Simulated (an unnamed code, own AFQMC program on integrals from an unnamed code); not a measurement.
# CHN (singlet): quantum Monte Carlo beside coupled cluster at distance N1–C2 = 2.564 Å, cc-pVDZ, part 2 of 2

unnamed code, Gaussian basis, and an in-house AFQMC program on its integrals; all values are calculated; cc-pVDZ, frozen cores. The steps go on from the part before.

## 12. CCSD(T) on UHF

File in.yaml:

```yaml
crystal:
  periodic: [false, false, false]
  atoms:
    - {symbol: N, position_ang: [0.000000, 0.000000, 2.065575]}
    - {symbol: C, position_ang: [0.000000, 0.000000, -0.498425]}
    - {symbol: H, position_ang: [0.000000, 0.000000, -1.567150]}
basis:
  gaussian: {orbitals: cc-pVDZ}
magnetization: {spin_polarized: true, initial_magnetization: 0}
correlation: {method: ccsd_t, electrons: outside_noble_gas, hamiltonian_folder: ham}
```

Started as:

```console
> dft run in.yaml --threads 1 --pin off --events-out ev --progress --plain --max-ram 1382MiB
```

Log, shortened:

```text
Functional definition: HF
  name "HF"
  cite "Fock, Z. Phys. 61, 126 (1930) doi:10.1007/BF01340294"
  parent pbe
[...]
315 factors; integrals over basis functions are off by at most 7.1e-4 eV
[...]
mean field -2521.76726532 eV, -92.6732376854 hartree, gradient 2.0e-6 eV, S^2 2.942283; 7 other end points of the search recorded, 0 dependent functions left out
determinant -2521.76726532 eV, -92.6732376854 hartree, with singles and doubles -2526.31491159 eV, -92.8403606031 hartree
determinant -2519.75946709 eV, -92.5994524612 hartree, with singles and doubles -2525.20996614 eV, -92.7997546068 hartree
determinant -2519.56994054 eV, -92.5924874889 hartree, with singles and doubles -2525.26358715 eV, -92.8017251425 hartree
determinant -2519.49271235 eV, -92.5896494054 hartree, with singles and doubles -2525.23456607 eV, -92.8006586377 hartree
determinant -2519.46685536 eV, -92.5886991787 hartree, with singles and doubles -2525.23736338 eV, -92.8007614367 hartree
determinant -2512.36484689 eV, -92.3277051812 hartree, with singles and doubles -2519.97355783 eV, -92.6073201508 hartree
2 core orbitals not correlated: weight in the atoms' cores, before any rotation towards them, 1.000 or more for the frozen orbitals, at most 0.000 for the correlated occupied ones
reference -2521.76726532 eV, -92.6732376854 hartree; 5, 5 occupied and 26, 26 virtual orbitals, 315 factors
second order -3.65567095 eV of doubles, -0.00000000 eV of singles
cycle   1  -4.54796892 eV  change   -3.2e-4 eV  update   2.8e-3
[...]
cycle  13  -4.55514519 eV  change    4.4e-6 eV  update   9.8e-6
perturbative correction -0.06359223 eV, -0.0023369715 hartree
Total energy: -2526.38600274 eV, -92.8429731549 hartree
```

Run time: 2 s. Hardware: 1 thread of Arm Neoverse V2, shared host.

From the report: ⟨S²⟩ of the determinant 2.942 (pure singlet: 0.00); correlation -4.6187 eV; T1 0.018; largest double amplitude 0.05. The determinant is far from a pure spin state, so its energy mixes those of several spin states (harmless only where they are near-degenerate, as at dissociation).

This run also writes the integrals to the folder ham.

## 13. CCSDT(Q) on UHF

in.yaml, as its differences from that of step 12:

```diff
@@ -9,2 +9,2 @@
 magnetization: {spin_polarized: true, initial_magnetization: 0}
-correlation: {method: ccsd_t, electrons: outside_noble_gas, hamiltonian_folder: ham}
+correlation: {method: ccsdt_q, electrons: outside_noble_gas}
```

The command is unchanged.

Log, shortened:

```text
Functional definition: HF
  name "HF"
  cite "Fock, Z. Phys. 61, 126 (1930) doi:10.1007/BF01340294"
  parent pbe
[...]
559 factors; integrals over basis functions are off by at most 1.9e-7 eV
[...]
mean field -2521.76728575 eV, -92.6732384362 hartree, gradient 2.0e-6 eV, S^2 2.942283; 7 other end points of the search recorded, 0 dependent functions left out
determinant -2521.76728575 eV, -92.6732384362 hartree, with singles and doubles -2526.31491598 eV, -92.8403607647 hartree
determinant -2519.75950849 eV, -92.5994539828 hartree, with singles and doubles -2525.21001136 eV, -92.7997562688 hartree
determinant -2519.56999530 eV, -92.5924895013 hartree, with singles and doubles -2525.26364739 eV, -92.8017273565 hartree
determinant -2519.49275235 eV, -92.5896508753 hartree, with singles and doubles -2525.23461246 eV, -92.8006603423 hartree
determinant -2519.46689837 eV, -92.5887007591 hartree, with singles and doubles -2525.23741011 eV, -92.8007631542 hartree
determinant -2512.36488399 eV, -92.3277065444 hartree, with singles and doubles -2519.97268290 eV, -92.6072879976 hartree
2 core orbitals not correlated: weight in the atoms' cores, before any rotation towards them, 1.000 or more for the frozen orbitals, at most 0.000 for the correlated occupied ones
reference -2521.76728575 eV, -92.6732384362 hartree; 5, 5 occupied and 26, 26 virtual orbitals, 559 factors
second order -3.65566197 eV of doubles, -0.00000000 eV of singles
cycle   1  -4.31098108 eV  change   -6.6e-1 eV  update   5.1e-2
[...]
cycle  67  -4.68678882 eV  change   -4.9e-7 eV  update   1.2e-7
perturbative correction -0.01450680 eV, -0.0005331151 hartree
Total energy: -2526.46858137 eV, -92.8460078635 hartree
```

It took 17 s on 1 thread of Arm Neoverse V2, shared host.

From the report: ⟨S²⟩ of the determinant 2.942 (pure singlet: 0.00); correlation -4.7013 eV; T1 0.031; largest double amplitude 0.16. The determinant is far from a pure spin state, so its energy mixes those of several spin states (harmless only where they are near-degenerate, as at dissociation).

## 14. Phaseless AFQMC, CISD trial on UHF

It reads the integrals that the CCSD(T) run on this determinant wrote.

Started as:

```console
> afqmc ham --method phaseless --trial cisd --walkers 60 --populations 1 --least-time 40 --time-step 0.005 --steps-per-block 50 --equilibration-blocks 40 --max-blocks 300 --target-error 0.00076 --factor-cut 1e-05 --start spin_pure --seed 229 --release-times 0.24,0.51,0.99,1.62,2.4 --release-step 0.03 --release-every 4 --taylor-order 6
```

Log:

```text
orbitals 31  electrons 5 5  factors 207 of 315
reference energy -92.67323769 Eh
CCSD correlation -0.16739844 Eh in 21 cycles, weight of the determinant in the CISD state 0.9248
energy of the start -92.820946 Eh
 block  time / (1/Eh)  mean weight  energy / Eh
     1     0.250  0.9993  -92.834951
     2     0.500  0.9999  -92.839537
     3     0.750  0.9985  -92.842014
     4     1.000  1.0001  -92.845154
     5     1.250  0.9995  -92.848072
     6     1.500  1.0008  -92.851591
     7     1.750  1.0004  -92.849860
     8     2.000  1.0006  -92.850380
     9     2.250  0.9972  -92.852192
    10     2.500  0.9995  -92.852656
    11     2.750  1.0026  -92.851426
    16     4.000  0.9979  -92.854251
    21     5.250  1.0001  -92.850786
    26     6.500  1.0006  -92.856155
    31     7.750  1.0023  -92.848523
    36     9.000  0.9980  -92.849183
    41    10.250  1.0004  -92.842654
    46    11.500  1.0007  -92.849491
    51    12.750  0.9961  -92.847951
    56    14.000  0.9995  -92.846412
    61    15.250  1.0006  -92.848497
    66    16.500  1.0003  -92.847726
    71    17.750  1.0007  -92.850853
    76    19.000  1.0004  -92.850615
    81    20.250  0.9995  -92.847641
    86    21.500  1.0012  -92.853531
    91    22.750  1.0014  -92.848824
    96    24.000  1.0017  -92.853347
   101    25.250  0.9990  -92.860872
   106    26.500  1.0003  -92.842242
   111    27.750  0.9991  -92.846258
   116    29.000  0.9989  -92.855971
   121    30.250  1.0001  -92.873972
   126    31.500  0.9999  -92.851998
   131    32.750  1.0022  -92.854910
   136    34.000  1.0022  -92.850096
   141    35.250  1.0010  -92.847786
   146    36.500  1.0022  -92.858177
   151    37.750  0.9984  -92.851253
   156    39.000  1.0022  -92.850318
   161    40.250  1.0021  -92.845559
   166    41.500  0.9961  -92.855165
   171    42.750  0.9990  -92.853034
   176    44.000  0.9979  -92.846947
   181    45.250  0.9998  -92.850819
   186    46.500  1.0017  -92.843477
   191    47.750  0.9987  -92.850901
   196    49.000  1.0003  -92.847121
blocks merged  error / Eh  count
     1  0.000424  160
     2  0.000528  80
     4  0.000597  40
     8  0.000639  20
    16  0.000809  10
released: time / (1/Eh)  energy / Eh  error  mean overlap
  0.24  -92.850748  0.000668  1.0060
  0.51  -92.851936  0.000619  0.9884
  0.99  -92.852099  0.000947  1.0043
  1.62  -92.852635  0.001388  0.9838
  2.40  -92.852134  0.001579  0.9650
energy -92.851093 +/- 0.000639 Eh
```

Energy -2526.6070 ± 0.0174 eV. Caveats: constraint bias not in the error. The error still grows with block length (0.0163 to 0.0220 eV), so the bar may be too small.

## 15. Phaseless AFQMC, CISD trial on UHF (settings varied)

It reads the integrals that the CCSD(T) run on this determinant wrote.

Started as:

```console
> afqmc ham --method phaseless --trial cisd --walkers 20 --populations 1 --least-time 40 --time-step 0.02 --steps-per-block 10 --equilibration-blocks 50 --max-blocks 300 --target-error 0.00152 --factor-cut 1e-05 --start determinant --seed 6030 --taylor-order 6
```

Log:

```text
orbitals 31  electrons 5 5  factors 207 of 315
reference energy -92.67323769 Eh
CCSD correlation -0.16739844 Eh in 21 cycles, weight of the determinant in the CISD state 0.9248
energy of the start -92.840636 Eh
 block  time / (1/Eh)  mean weight  energy / Eh
     1     0.200  1.0078  -92.839427
     2     0.400  0.9898  -92.839921
     3     0.600  1.0145  -92.840321
     4     0.800  0.9902  -92.840113
     5     1.000  0.9975  -92.839715
     6     1.200  0.9880  -92.840960
     7     1.400  1.0020  -92.842374
     8     1.600  1.0125  -92.841381
     9     1.800  0.9996  -92.843273
    10     2.000  0.9991  -92.842066
    13     2.600  1.0139  -92.839925
    19     3.800  1.0010  -92.848081
    25     5.000  1.0034  -92.844304
    31     6.200  1.0203  -92.843297
    37     7.400  0.9974  -92.841761
    43     8.600  0.9855  -92.852912
    49     9.800  1.0084  -92.848793
    55    11.000  0.9862  -92.845313
    61    12.200  0.9883  -92.840569
    67    13.400  0.9867  -92.842021
    73    14.600  0.9958  -92.844211
    79    15.800  1.0171  -92.844346
    85    17.000  0.9884  -92.844231
    91    18.200  1.0099  -92.843780
    97    19.400  0.9991  -92.846641
   103    20.600  0.9921  -92.846314
   109    21.800  0.9998  -92.843100
   115    23.000  0.9812  -92.846783
   121    24.200  0.9969  -92.839585
   127    25.400  1.0080  -92.848098
   133    26.600  1.0015  -92.844940
   139    27.800  1.0233  -92.850430
   145    29.000  0.9930  -92.845241
   151    30.200  0.9702  -92.839288
   157    31.400  0.9993  -92.842489
   163    32.600  1.0049  -92.843468
   169    33.800  1.0017  -92.839898
   175    35.000  0.9745  -92.848504
   181    36.200  0.9847  -92.842417
   187    37.400  0.9920  -92.843116
   193    38.600  1.0019  -92.852511
   199    39.800  0.9987  -92.834965
   205    41.000  1.0206  -92.838036
   211    42.200  0.9938  -92.842375
   217    43.400  1.0087  -92.844748
   223    44.600  0.9894  -92.853224
   229    45.800  0.9973  -92.871346
   235    47.000  1.0244  -92.852219
   241    48.200  1.0182  -92.846301
   247    49.400  0.9915  -92.865369
blocks merged  error / Eh  count
     1  0.000492  200
     2  0.000649  100
     4  0.000835  50
     8  0.001080  25
    16  0.001406  12
energy -92.846936 +/- 0.001080 Eh
```

Energy -2526.4938 ± 0.0294 eV. The run doesn't count as converged. Caveats: constraint bias not in the error; error not settled. The error still grows with block length (0.0227 to 0.0383 eV), so the bar may be too small.

## 16. All levels side by side

On the UHF determinant, counted from CCSDT(Q) (a yardstick, not exact):

```tsv
level	energy (eV)	from CCSDT(Q) (meV)	statistical error (meV)
HF	-2521.7673	+4701.3	
MP2	-2525.4229	+1045.6	
CCSD	-2526.3224	+146.2	
CCSD(T)	-2526.3860	+82.6	
CCSDT(Q)	-2526.4686	0.0	
Phaseless AFQMC, CISD trial, step 0.005, 60 walkers	-2526.6070	-138.4	17.4
```

The functionals' totals stand on their own zeros and serve differences with other points: PBE -2528.824 eV; r2SCAN -2531.300 eV; PBE0 -2529.329 eV; B3LYP -2532.203 eV; wB97M-V -2531.219 eV; B2PLYP -2529.869 eV.

## 17. Results

What follows sums up all 2 parts.

| quantity | value |
| --- | --- |
| CCSD(T) on UHF from CCSDT(Q) | +82.6 meV |
| Phaseless AFQMC, CISD trial on UHF from CCSDT(Q) | -138.4 ± 17.4 meV |

In words: On UHF the phaseless walk with the CISD trial lies -138.4 meV from CCSDT(Q), 8 times its error bar. Error bars are statistical and leave out the constraint, the time step and what remains of the start.
